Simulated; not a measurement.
# CSF (doublet): one geometry, many settings at a displaced geometry (v2), part 2 of 2

Gaussian basis; the settings change from run to run.

### 7 CASSCF(1,9)/cc-pVDZ

Input file in.yaml:

```yaml
crystal:
  periodic: [false, false, false]
  atoms:
    - {symbol: F, position_ang: [0.076261, -0.155807, 1.545330]}
    - {symbol: C, position_ang: [-0.088613, 0.470318, 0.417958]}
    - {symbol: S, position_ang: [-0.011992, -0.083853, -1.072159]}
basis:
  gaussian: {orbitals: cc-pVDZ}
magnetization: {spin_polarized: false, initial_magnetization: 1}
correlation: {active_space: {window: {electrons: 1, orbitals: 9}, states: [{multiplicity: 2, weights: [1, 0.5, 0.5, 1]}], root: 3}}
```

The run is started by

```console
$ dft run in.yaml --threads 1 --pin off --events-out ev --progress --plain --max-ram 2393MiB
```

The log of the run:

```text
Functional definition: HF
  name "HF"
  cite "Fock, Z. Phys. 61, 126 (1930) doi:10.1007/BF01340294"
  parent pbe
  exchange = exact_x
  correlation = 0
842 factors; integrals over basis functions are off by at most 1.1e-7 eV
mean field evaluation 1: about -14549.8867 eV, gradient 2.1e1 eV
mean field evaluation 2: about -14549.8936 eV, gradient 2.1e1 eV
mean field evaluation 4: about -14551.2210 eV, gradient 3.8e0 eV
mean field evaluation 8: about -14551.3370 eV, gradient 6.5e-1 eV
mean field evaluation 16: about -14551.3475 eV, gradient 1.6e-6 eV
mean field -14551.34745115 eV, -534.7521555720 hartree, gradient 1.6e-6 eV, S^2 0.750000; 1 other end points of the search recorded, 0 dependent functions left out
reference -14551.34745115 eV, -534.7521555720 hartree; 16, 15 occupied and 30, 31 virtual orbitals, 842 factors
state -14551.08253153 eV, -534.7424199556 hartree
state -14548.58735130 eV, -534.6507237736 hartree
state -14542.28630272 eV, -534.4191645092 hartree
state -14540.55158550 eV, -534.3554148273 hartree
Total energy: -14540.55158550 eV, -534.3554148273 hartree
```

Wall time 6.5 s (1 thread of AMD EPYC, shared host).

From the report: 9 determinants; active occupations (of the averaged states) 0.33, 0.33, 0.17, 0.17, 0.00, 0.00, 0.00, 0.00, 0.00.

### 8 NEVPT2(3,3)/6-31G

Input file in.yaml:

```yaml
crystal:
  periodic: [false, false, false]
  atoms:
    - {symbol: F, position_ang: [0.076261, -0.155807, 1.545330]}
    - {symbol: C, position_ang: [-0.088613, 0.470318, 0.417958]}
    - {symbol: S, position_ang: [-0.011992, -0.083853, -1.072159]}
basis:
  gaussian: {orbitals: 6-31G}
magnetization: {spin_polarized: false, initial_magnetization: 1}
correlation: {method: sc_nevpt2, electrons: outside_noble_gas, active_space: {window: {electrons: 3, orbitals: 3}, states: [{multiplicity: 2, weights: [0.5, 1, 1, 1]}, {multiplicity: 4, weights: [1]}], root: 1}}
accuracy: high
scf: {lower_state_search: off}
output: {forces: true}
```

The command is unchanged.

The log of the run:

```text
Functional definition: HF
  name "HF"
  cite "Fock, Z. Phys. 61, 126 (1930) doi:10.1007/BF01340294"
  parent pbe
  exchange = exact_x
  correlation = 0
these checks for a lower state are left out or cut short: stability, starts, cluster_reference, orbital_swaps, neighbouring_geometries, increment
653 factors; integrals over basis functions are off by at most 3.7e-9 eV
mean field evaluation 1: about -14546.1148 eV, gradient 2.2e1 eV
mean field evaluation 2: about -14546.3028 eV, gradient 2.3e1 eV
mean field evaluation 4: about -14548.0685 eV, gradient 3.6e0 eV
mean field evaluation 8: about -14548.1826 eV, gradient 1.2e0 eV
mean field evaluation 16: about -14548.2139 eV, gradient 6.2e-5 eV
mean field -14548.21385597 eV, -534.6369980733 hartree, gradient 2.8e-8 eV, S^2 0.750000; 0 other end points of the search recorded, 0 dependent functions left out
reference -14548.21385597 eV, -534.6369980733 hartree; 16, 15 occupied and 15, 16 virtual orbitals, 653 factors
state -14548.76575129 eV, -534.6572798522 hartree
state -14545.50957887 eV, -534.5376177229 hartree
state -14544.49554827 eV, -534.5003527856 hartree
state -14543.79344349 eV, -534.4745509112 hartree
state -14548.76575129 eV, -534.6572798522 hartree; corrected -14555.42470479 eV, -534.9019918798 hartree
state -14545.50957887 eV, -534.5376177229 hartree; corrected -14552.35833647 eV, -534.7893049226 hartree
state -14544.49554827 eV, -534.5003527856 hartree; corrected -14551.59885918 eV, -534.7613946470 hartree
state -14543.79344349 eV, -534.4745509112 hartree; corrected -14550.00955740 eV, -534.7029888838 hartree
state -14545.62993984 eV, -534.5420409069 hartree
state -14545.62993984 eV, -534.5420409069 hartree; corrected -14551.69131685 eV, -534.7647924036 hartree
the calculation of the forces begins
Total energy: -14552.35833647 eV, -534.7893049226 hartree
Atom 0 at     0.076261    -0.155807     1.545330 Å, force    -0.271347     2.000926     5.570794 eV/Å
Atom 1 at    -0.088613     0.470318     0.417958 Å, force     1.039684    -5.469771    -4.533541 eV/Å
Atom 2 at    -0.011992    -0.083853    -1.072159 Å, force    -0.768337     3.468845    -1.037254 eV/Å
Dipole moment:     0.001546     0.011381     0.142605 e Å
Checks for a lower state left out: stability, starts, cluster_reference, orbital_swaps, neighbouring_geometries, increment
```

It took 3.4 s on 1 thread of AMD EPYC, shared host.

From the report: 5 determinants; active occupations (of the averaged states) 1.31, 0.99, 0.70.

### 9 HF/def2-mTZVP

Input file in.yaml:

```yaml
crystal:
  periodic: [false, false, false]
  atoms:
    - {symbol: F, position_ang: [0.076261, -0.155807, 1.545330]}
    - {symbol: C, position_ang: [-0.088613, 0.470318, 0.417958]}
    - {symbol: S, position_ang: [-0.011992, -0.083853, -1.072159]}
basis:
  gaussian: {orbitals: def2-mTZVP}
magnetization: {spin_polarized: true, initial_magnetization: 1}
hamiltonian: {xc: hf}
output: {orbitals: {seedname: orbitals}}
```

Launched as before.

The log of the run:

```text
Functional definition: HF
  name "HF"
  cite "Fock, Z. Phys. 61, 126 (1930) doi:10.1007/BF01340294"
  parent pbe
  exchange = exact_x
  correlation = 0
515 factors; integrals over basis functions are off by at most 9.7e-4 eV
mean field evaluation 1: about -14551.2248 eV, gradient 1.6e1 eV
mean field evaluation 2: about -14551.2327 eV, gradient 1.6e1 eV
mean field evaluation 4: about -14552.6299 eV, gradient 2.7e0 eV
mean field evaluation 8: about -14552.7671 eV, gradient 4.2e-1 eV
mean field evaluation 16: about -14552.8470 eV, gradient 3.9e-2 eV
mean field evaluation 32: about -14546.5914 eV, gradient 1.4e1 eV
mean field evaluation 64: about -14552.7796 eV, gradient 4.0e-1 eV
mean field -14552.84710544 eV, -534.8072668507 hartree, gradient 2.2e-5 eV, S^2 1.002944; 0 other end points of the search recorded, 0 dependent functions left out
reference -14552.84710544 eV, -534.8072668507 hartree; 16, 15 occupied and 44, 45 virtual orbitals, 515 factors
Total energy: -14552.84710544 eV, -534.8072668507 hartree
```

It took 2.9 s on 1 thread of AMD EPYC, shared host.

From the report: ⟨S²⟩ of the determinant 1.003 (pure doublet: 0.75).

### 10 CCSD/cc-pVDZ

in.yaml: that of step 9 with these lines changed.

```diff
@@ -7,5 +7,6 @@
 basis:
-  gaussian: {orbitals: def2-mTZVP}
+  gaussian: {orbitals: cc-pVDZ}
 magnetization: {spin_polarized: true, initial_magnetization: 1}
-hamiltonian: {xc: hf}
-output: {orbitals: {seedname: orbitals}}
+hamiltonian: {xc: {name: PBE}}
+correlation: {method: ccsd, electrons: outside_noble_gas, diis_vectors: 2}
+scf: {omitted_lower_state_checks: [cluster_reference]}
```

Same command.

The log of the run:

```text
Functional definition: PBE
  name "PBE"
  cite "Perdew, Burke & Ernzerhof, Phys. Rev. Lett. 77, 3865 (1996) doi:10.1103/PhysRevLett.77.3865"
  parent pbe
  parameter kappa = 0.804
  parameter beta = 0.06672455060314922
  exchange = pbe_x(kappa = kappa, mu = beta*pi^2/3)
  correlation = pbe_c(beta = beta)
these checks for a lower state are left out or cut short: cluster_reference
455 factors; integrals over basis functions are off by at most 8.4e-4 eV
mean field evaluation 1: about -14577.0761 eV, gradient 1.7e1 eV
mean field evaluation 2: about -14577.0731 eV, gradient 1.7e1 eV
mean field evaluation 4: about -14577.8509 eV, gradient 1.1e1 eV
mean field evaluation 8: about -14578.5332 eV, gradient 3.4e-1 eV
mean field evaluation 16: about -14578.5335 eV, gradient 8.0e-5 eV
mean field -14578.53353468 eV, -535.7512257146 hartree, gradient 2.1e-6 eV, S^2 0.753804; 0 other end points of the search recorded, 0 dependent functions left out
7 core orbitals not correlated: weight in the atoms' cores, before any rotation towards them, 1.000 or more for the frozen orbitals, at most 0.000 for the correlated occupied ones
reference -14550.56544146 eV, -534.7234172463 hartree; 9, 8 occupied and 30, 31 virtual orbitals, 455 factors
second order -12.60937223 eV of doubles, -0.66286810 eV of singles
cycle   1  -12.13229311 eV  change     1.1e0 eV  update   1.4e-1
cycle   2  -12.67934837 eV  change   -5.5e-1 eV  update   6.5e-2
cycle   3  -12.77441986 eV  change   -9.5e-2 eV  update   1.2e-2
cycle   4  -12.77683182 eV  change   -2.4e-3 eV  update   6.4e-3
cycle   5  -12.78685954 eV  change   -1.0e-2 eV  update   3.0e-3
cycle   6  -12.78518916 eV  change    1.7e-3 eV  update   1.9e-3
cycle   7  -12.78570778 eV  change   -5.2e-4 eV  update   7.7e-4
cycle   8  -12.78406111 eV  change    1.6e-3 eV  update   4.1e-4
cycle   9  -12.78432307 eV  change   -2.6e-4 eV  update   2.5e-4
cycle  10  -12.78422370 eV  change    9.9e-5 eV  update   1.4e-4
cycle  11  -12.78417472 eV  change    4.9e-5 eV  update   8.5e-5
cycle  12  -12.78417921 eV  change   -4.5e-6 eV  update   4.9e-5
cycle  13  -12.78415955 eV  change    2.0e-5 eV  update   2.1e-5
Total energy: -14563.34960102 eV, -535.1932264444 hartree
Checks for a lower state left out: cluster_reference
```

Wall time 4.2 s (1 thread of AMD EPYC, shared host).

From the report: ⟨S²⟩ of the determinant 0.754 (pure doublet: 0.75); correlation -12.7842 eV; T1 0.016; largest double amplitude 0.10. The orbitals are Kohn-Sham ones, so correlation energy and T1 don't compare with those on Hartree-Fock orbitals.

### 11 All runs side by side

Where basis and cores are those of an earlier UCCSDT(Q)/cc-pVDZ run (-14564.0651 eV), and the state is the same kind, the miss against it is given. † marks a result that the program doubts.

| level | correlated | functions | energy (eV) | from UCCSDT(Q) (meV) | time |
| --- | --- | --- | --- | --- | --- |
| CCSD on UHF/STO-3G | outside noble gas | 19 | -14385.4004 |  | 3.2 s |
| NEVPT2(1,2)/cc-pVDZ (relativity set) † | outside noble gas | 46 | -14591.6995 |  | 4.1 s |
| HF/cc-pVDZ |  | 46 | -14551.5624 | 12502.6 | 3.7 s |
| NEVPT2(9,5)/def2-SVP † | valence | 46 | -14555.6624 |  | 4.9 s |
| CASSCF(5,3)/cc-pVDZ |  | 46 | -14551.3473 | 12717.7 | 5.5 s |
| CASSCF(1,9)/cc-pVDZ (excited root 3 of an average) |  | 46 | -14540.5516 |  | 6.5 s |
| NEVPT2(3,3)/6-31G (excited root 1 of an average) | outside noble gas | 31 | -14552.3583 |  | 3.4 s |
| HF/def2-mTZVP |  | 60 | -14552.8471 |  | 2.9 s |
| CCSD/cc-pVDZ (on PBE orbitals) | outside noble gas | 46 | -14563.3496 | 715.5 | 4.2 s |

### 12 Outcome

What follows sums up all 2 parts.

```
quantity                                                      value
    runs                                                          9
quickest                                       HF/def2-mTZVP, 2.9 s
 slowest  CASSCF(1,9)/cc-pVDZ (excited root 3 of an average), 6.5 s
```

In words: Total energies in different bases, with other cores or another treatment of relativity can't be set against each other. CASSCF(1,9)/cc-pVDZ (excited root 3 of an average) took 2 times as long as HF/def2-mTZVP; the jobs differ in more than the method. Hartree-Fock, CASSCF and CASCI lack dynamic correlation by design. Cores frozen from Kohn-Sham orbitals shift the total energy.
